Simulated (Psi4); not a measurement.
# COF2 (carbonyl fluoride) at TPSS/aug-cc-pVDZ

What is the vertical electron affinity of COF2 (carbonyl fluoride) at TPSS/aug-cc-pVDZ? Input form: a Python script.

The results are computed with Psi4 1.11.

2 further runs of the same task are left out: 2 set aside as unsound or not needed.

**What was measured.**

From NIST CCCBDB, for the gas: dipole moment 0.95 D.

How close the calculation comes is told below.

## (1) The structure to begin with

The species is COF2 (4 atoms), meant as a singlet with charge 0. SMILES: `O=C(F)F`. The coordinates come from a PBE0-D4/def2-TZVP relaxation.

Bond lengths: O1–C2 1.169 Å, C2–F3 1.309 Å, C2–F4 1.309 Å. Angles: O1–C2–F3 126.1°, O1–C2–F4 126.1°, F3–C2–F4 107.8°.

## (2) Energy and gradient at TPSS/aug-cc-pVDZ

cf2o.xyz

```xyz
4
CF2O
O     -1.242660    -0.157400     0.153910
C     -0.091830    -0.011630     0.011370
F      0.845490    -0.826670     0.424670
F      0.488990     0.995700    -0.589960
```

cf2o.py

```python
import psi4

psi4.set_memory('2200 MB')
psi4.set_num_threads(1)
psi4.set_output_file('cf2o.out', False)

with open('cf2o.xyz') as f:
    atoms = ''.join(f.readlines()[2:])
m = psi4.geometry('0 1\n' + atoms + 'symmetry c1\nno_reorient\nno_com')

options = {'reference': 'rks', 'puream': True, 'e_convergence': 1e-09, 'd_convergence': 1e-08, 'scf_type': 'pk', 'dft_radial_points': 99, 'dft_spherical_points': 590}
psi4.set_options(options)

e, wfn = psi4.gradient("tpss/aug-cc-pVDZ", return_wfn=True)
print('gradient / Eh bohr^-1')
print(e.np.round(6))
print(f'energy = {wfn.energy():.10f} Eh')
```

On the command line:

```console
$ python cf2o.py
```

cf2o.out:

```text
[...]
  Running in c1 symmetry.
[...]
  Nuclear repulsion =  120.136422940772263
[...]
  Multiplicity = 1
[...]
  Nalpha       = 16
  Nbeta        = 16
[...]
    Number of basis functions: 92
[...]
   @RKS iter   1:  -312.90975098309571   -2.42280e-02   7.69899e-03 ADIIS/DIIS
[...]
   @RKS iter  11:  -313.09156388828569   -1.08002e-12   9.72944e-09 DIIS
[...]
    Orbital Energies [Eh]
    ---------------------
    Doubly Occupied:
       1A    -24.515164     2A    -24.515158     3A    -18.956295
       4A    -10.254971     5A     -1.273473     6A     -1.203672
       7A     -1.054007     8A     -0.647075     9A     -0.579480
      10A     -0.532171    11A     -0.498764    12A     -0.432615
      13A     -0.428130    14A     -0.411156    15A     -0.365642
      16A     -0.316015
[...]
  @RKS Final Energy:  -313.09156388828569
   => Energetics <=
    Nuclear Repulsion Energy =            120.1364229407722632
    One-Electron Energy =                -670.5892326142436559
    Two-Electron Energy =                 272.3074727304751832
    DFT Exchange-Correlation Energy =     -34.9462269452894532
    Empirical Dispersion Energy =           0.0000000000000000
    VV10 Nonlocal Energy =                  0.0000000000000000
    Total Energy =                       -313.0915638882856911
[...]
 Multipole Moments:
 ------------------------------------------------------------------------------------
     Multipole            Electronic (a.u.)      Nuclear  (a.u.)        Total (a.u.)
 ------------------------------------------------------------------------------------
 L = 1.  Multiply by 2.5417464519 to convert [e a0] to [Debye]
 Dipole X            :         -2.4507576            2.8687176            0.4179601
 Dipole Y            :         -0.3104268            0.3633754            0.0529487
 Dipole Z            :          0.3037039           -0.3554764           -0.0517725
 Magnitude           :                                                    0.4244697
[...]
  -Total Gradient:
     Atom            X                  Y                   Z
    ------   -----------------  -----------------  -----------------
       1        0.040502731198     0.005130233218    -0.005016505232
       2       -0.006027003255    -0.000761081255     0.000745026102
       3       -0.021163717082     0.017880431908    -0.009035700342
       4       -0.013315219609    -0.022250007680     0.013307587312
[...]
```

Standard output:

```text
gradient / Eh bohr^-1
[[ 0.040503  0.00513  -0.005017]
 [-0.006027 -0.000761  0.000745]
 [-0.021164  0.01788  -0.009036]
 [-0.013315 -0.02225   0.013308]]
energy = -313.0915638883 Eh
```

Wall time 75 s (1 thread of Intel Xeon at 2.50GHz (Skylake/Cascade Lake), shared host); peak memory 1.1 GiB.

## (3) The doublet anion at the same level

cf2o.xyz is that of step 2.

cf2o.py

```python
import psi4

psi4.set_memory('2200 MB')
psi4.set_num_threads(1)
psi4.core.set_output_file('output.dat', False)

with open('cf2o.xyz') as f:
    atoms = ''.join(f.readlines()[2:])
molecule = psi4.geometry('-1 2\n' + atoms + 'symmetry c1\nno_reorient\nno_com')

psi4.set_options({
    'basis': 'aug-cc-pVDZ',
    'reference': 'uks',
    'puream': True,
    'e_convergence': 1e-09,
    'd_convergence': 1e-08,
    'scf_type': 'pk',
    'dft_radial_points': 99,
    'dft_spherical_points': 590,
    'maxiter': 100,
})

E, wfn = psi4.gradient("TPSS", return_wfn=True)
psi4.oeprop(wfn, "QUADRUPOLE", "WIBERG_LOWDIN_INDICES", "DIPOLE", title="TPSS")
print('gradient / Eh bohr^-1')
print(E.np.round(6))
print(f'energy = {wfn.energy():.10f} Eh')
```

On the command line:

```console
$ python cf2o.py
```

output.dat, cut to the lines that bear on the results:

```text
[...]
  Running in c1 symmetry.
[...]
  Nuclear repulsion =  120.136422940772263
[...]
  Multiplicity = 2
[...]
  Nalpha       = 17
  Nbeta        = 16
[...]
    Number of basis functions: 92
[...]
   @UKS iter   1:  -312.67693456075165    2.08588e-01   9.52947e-03 ADIIS/DIIS
[...]
   @UKS iter  15:  -313.04745249577508   -9.77707e-12   8.05822e-09 DIIS
[...]
   @S^2 Observed:                7.501208062E-01
[...]
  @UKS Final Energy:  -313.04745249577508
   => Energetics <=
    Nuclear Repulsion Energy =            120.1364229407722632
    One-Electron Energy =                -676.4572531402922095
    Two-Electron Energy =                 278.3313447931684550
    DFT Exchange-Correlation Energy =     -35.0579670894235775
    Empirical Dispersion Energy =           0.0000000000000000
    VV10 Nonlocal Energy =                  0.0000000000000000
    Total Energy =                       -313.0474524957750759
[...]
  -Total Gradient:
     Atom            X                  Y                   Z
    ------   -----------------  -----------------  -----------------
       1        0.053304876527     0.006751682086    -0.006602509134
       2       -0.011829887240    -0.001496088794     0.001464819408
       3       -0.026368420203     0.026152349977    -0.013454861182
       4       -0.015109889633    -0.031408381843     0.018592972945
[...]
 Multipole Moments:
 ------------------------------------------------------------------------------------
     Multipole            Electronic (a.u.)      Nuclear  (a.u.)        Total (a.u.)
 ------------------------------------------------------------------------------------
 L = 1.  Multiply by 2.5417464519 to convert [e a0] to [Debye]
 Dipole X            :         -3.2765313            2.8687176           -0.4078137
 Dipole Y            :         -0.4150608            0.3633754           -0.0516853
 Dipole Z            :          0.4060070           -0.3554764            0.0505306
 Magnitude           :                                                    0.4141699
 L = 2.  Multiply by 1.3450342976 to convert [e a0^2] to [Debye ang]
 Quadrupole XX       :       -102.7587202           74.9563242          -27.8023961
 Quadrupole XY       :          1.0039951           -1.2045898           -0.2005948
[...]
```

The script printed:

```text
gradient / Eh bohr^-1
[[ 0.053305  0.006752 -0.006603]
 [-0.01183  -0.001496  0.001465]
 [-0.026368  0.026152 -0.013455]
 [-0.01511  -0.031408  0.018593]]
energy = -313.0474524958 Eh
```

Wall time 2.2 min (1 thread of Intel Xeon at 2.50GHz (Skylake/Cascade Lake), shared host); peak memory 1.1 GiB.

## (4) What came out

Level: TPSS/aug-cc-pVDZ.

```
                                         quantity          value
                       singlet COF2: total energy  -313.09156 Eh
                      singlet COF2: dipole moment         1.08 D
                        singlet COF2: HOMO energy       -8.60 eV
                        singlet COF2: LUMO energy       -1.58 eV
                      singlet COF2: HOMO–LUMO gap        7.02 eV
           singlet COF2: largest force on an atom     2.115 eV/Å
                      doublet anion: total energy  -313.04745 Eh
doublet anion: HOMO energy (highest over α and β)        2.86 eV
 doublet anion: LUMO energy (lowest over α and β)        3.10 eV
                              doublet anion: ⟨S²⟩          0.750
          doublet anion: largest force on an atom     2.784 eV/Å
vertical electron affinity (to the doublet anion)      -1.200 eV
```

What this shows: The anion lies 1.20 eV (116 kJ/mol) above the neutral: the electron isn't bound at this level, and such a value depends on the basis. The largest force (singlet COF2) is 2.12 eV/Å: the shape isn't a stationary point for this species at this level. At TPSS/aug-cc-pVDZ: Experiment gives 0.95 D for the dipole moment (NIST CCCBDB), so the computed value is 0.13 D (14 %) too high. The HOMO (doublet anion) lies at positive energy, 2.86 eV, as semi-local functionals often give for anions; only total energies tell whether the electron is bound.
